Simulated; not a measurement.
In plane-wave PAW LDA, Cu in the fcc (Cu type) structure (Fm-3m) relaxes to a = 3.518 Å. Cu has 12 nearest neighbours from 2.49 Å (cuboctahedral).

Electronic character: metallic (no gap).

The bulk modulus is 188 GPa. The relaxed-ion elastic constants in GPa are C11 = 232, C12 = 166, C44 = 98.9. The elastic constants imply a Debye temperature near 388 K.

Measured, for comparison: a (Å) 3.595 [static lattice; 0 K; as given in Gábor I. Csonka, John P. Perdew, Adrienn Ruzsinszky et al., Physical Review B (2009), arXiv:0903.4037] against 3.518; B₀ (GPa) 144 [static lattice; 0 K; as given in Daniel Mejia-Rodriguez, S. B. Trickey, Physical review. B. (2018), arXiv:1807.09216] against 188; C11 (GPa) 176 [0 K or low temperature; 0 K; as given in Cristiano Malica, Andrea Dal Corso, Journal of Physics Condensed Matter (2021), arXiv:2109.00459] against 232. The calculation is for a static lattice.

The LDA relaxation kept the symmetry of its start. The run is not spin-polarised. As this level gives no gap, shear constants depend on the k-mesh and smearing (Fermi–Dirac, 0.1 eV here).

Potentials: the earlier of the program's two PAW sets. The files were generated under PBE; for other functionals the program regenerates the frozen cores, and for LDA and PBEsol the local potential too.
